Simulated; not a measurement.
According to plane-wave PAW PBEsol, P in the black phosphorus structure (Cmce) relaxes to a = 3.318 Å, b = 10.304 Å, c = 4.194 Å. P has 3 nearest neighbours from 2.23 Å (trigonal pyramidal).

Electronic character: no gap, with almost no states at the Fermi level (zero-gap or semimetallic).

The bulk modulus is 21.0 GPa.

Measured, for comparison: gap (eV) 0.35 [temperature not stated; as given in arXiv:1807.05623] against 0.00; V (Å³/atom) 18.97 [temperature not stated; as given in S. Appalakondaiah, G. Vaitheeswaran, S. Lebègue et al., Physical Review B (2012), arXiv:1211.3512] against 17.92; B₀ (GPa) 29.8 [room temperature; as given in Hermann Muhammad, Mohamed Mezouar, Gaston Garbarino et al., Nanoscale (2024), arXiv:2307.07533] against 21.0. The calculation is for a static lattice.

The PBEsol relaxation kept the symmetry of its start. A crystal of weakly bound layers computed without a dispersion correction: the cell and the soft elastic constants depend strongly on that.

Potentials: the later of the program's two PAW sets.
